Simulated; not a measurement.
GaP (zinc blende, F-43m), r²SCAN (plane waves, PAW), all energies at zero smearing, with the estimated change up to a 700 eV cutoff added, with one set of potentials and settings (totals compare only within such a set). Cell of 2 atoms (1 Ga, 1 P): -4550.493 eV.

```csv
element,reference phase,E (eV/atom)
Ga,"Cmce, 4 atoms in the cell",-3790.2722
P,"Cmce, 4 atoms in the cell",-759.1670
```

Formation energy per atom, worked out: (-4550.493 − 1×(-3790.2722) − 1×(-759.1670))/2 = -0.527 eV/atom (-51 kJ per mol of atoms), at 0 K, without zero-point energy or fitted corrections.

Measured, for comparison: ΔH_f (eV/atom) -0.53 [room temperature; 298 K; sources disagree; as given in Amanda Wang, Ryan Kingsbury, Matthew McDermott et al., Scientific Reports (2021), doi:10.1038/s41598-021-94550-5] against -0.53. The calculation is for a static lattice.

Symmetry was held in the r²SCAN relaxation. The references are the lowest solids computed at this level, not always the standard phases. Spin–orbit coupling is left out wherever it is not named.

Potentials: the earlier of the program's two PAW sets. The files were generated under PBE; for other functionals the program regenerates the frozen cores, and for LDA and PBEsol the local potential too.
